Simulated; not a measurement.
With plane-wave PAW r²SCAN, WC in the hexagonal phase (P-6m2; W on 1a, C on 1f) relaxes to a = 2.912 Å, c = 2.836 Å. C has 6 nearest neighbours from 2.20 Å (trigonal prismatic). Its formation energy from the elements is -0.18 eV/atom, with no fitted shifts.

Electronic character: metallic (no gap). Gap from r²SCAN with spin–orbit coupling: none (metallic).

An equation-of-state fit gives a bulk modulus of 400 GPa. The relaxed-ion elastic constants in GPa are C11 = 738, C12 = 239, C13 = 173, C33 = 996, C44 = 315. The elastic constants imply a Debye temperature near 658 K. The highest mode at Γ lies at 619 cm^-1. Bader charges are W +1.48, C -1.48 e.

Measured, for comparison: ΔH_f (eV/atom) -0.21 [room temperature; 298 K; as given in Amanda Wang, Ryan Kingsbury, Matthew McDermott et al., Scientific Reports (2021), doi:10.1038/s41598-021-94550-5] against -0.18. The calculation is for a static lattice.

The r²SCAN relaxation kept the symmetry of its start; of distortions, only those at the zone centre were tested. No spin polarisation was allowed. As this level gives no gap, shear constants depend on the k-mesh and smearing (Fermi–Dirac, 0.1 eV here). As this level gives no gap, phonon frequencies hold no LO–TO term and depend on the k-mesh and smearing (Fermi–Dirac, 0.1 eV here). The references are the lowest solids computed at this level, not always the standard phases. Spin–orbit coupling is left out wherever it is not named.

Potentials: the later of the program's two PAW sets.
